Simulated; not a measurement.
Results of RPBE (PAW) for zinc-blende AlSb.

Numerical settings: plane-wave cutoff 520 eV, 10×10×10 k mesh, scalar-relativistic PAW data made under PBE.

Computed at the level's own relaxed cell.

Elastic tensor (GPa, Voigt notation, ions relaxed):

```
   73.5    32.4    32.4     0.0     0.0     0.0
   32.4    73.5    32.4     0.0     0.0     0.0
   32.4    32.4    73.5     0.0     0.0     0.0
    0.0     0.0     0.0    36.0     0.0     0.0
    0.0     0.0     0.0     0.0    36.0     0.0
    0.0     0.0     0.0     0.0     0.0    36.0
```

Worked from these constants: the tetragonal shear constant is C′ = (C11 − C12)/2 = 20.6 GPa against C44 = 36.0 GPa, so the tetragonal shear is the softer. The Zener ratio C44/C′ is 1.75 (1 for an isotropic solid), and the Cauchy pressure C12 − C44 is -3.6 GPa. With C11 + 2C12 = 138.3 GPa all three Born conditions hold; they don't test modes at the zone boundary.

Measured, for comparison: elastic constant C11 87.7 GPa, elastic constant C12 43.4 GPa, elastic constant C44 40.8 GPa (temperature not stated, not corrected to a static lattice; as tabulated in Oses et al. (2018), arXiv:1811.08464). Computed (rounded) less measured: elastic constant C11 -16 %, elastic constant C12 -25 %, elastic constant C44 -12 %.
